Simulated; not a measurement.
According to the unnamed program at the PBEsol level (PAW), V in the bcc (W type) structure (Im-3m) relaxes to a = 2.958 Å.

Electronic character: metallic (no gap).

An equation-of-state fit gives a bulk modulus of 197 GPa. The relaxed-ion elastic constants in GPa are C11 = 293, C12 = 150, C44 = 21.6. The elastic constants imply a Debye temperature near 336 K.

Measured, for comparison: a (Å) 3.021 [static lattice; 0 K; as given in Daniel Mejia-Rodriguez, S. B. Trickey, Physical review. B. (2018), arXiv:1807.09216] against 2.958; B₀ (GPa) 161 [static lattice; 0 K; as given in H. Levämäki, M. P. J. Punkkinen, K. Kokko et al., Physical Review B (2014), arXiv:1402.3671] against 197; C11 (GPa) 232 [0 K or low temperature; 0 K; as given in Rui Wang, Xiaoxiao Ma, Linfeng Zhang et al., Physical Review Materials (2022), arXiv:2209.12322] against 293. The calculation is for a static lattice.

Symmetry was held in the PBEsol relaxation. The run is not spin-polarised. As this level gives no gap, shear constants depend on the k-mesh and smearing (Fermi–Dirac, 0.1 eV here). On the denser mesh and wider smearing of the elastic run this cell carries a stress of 0.4 GPa.

Potentials: the earlier of the program's two PAW sets. The files were generated under PBE; for other functionals the program regenerates the frozen cores, and for LDA and PBEsol the local potential too.
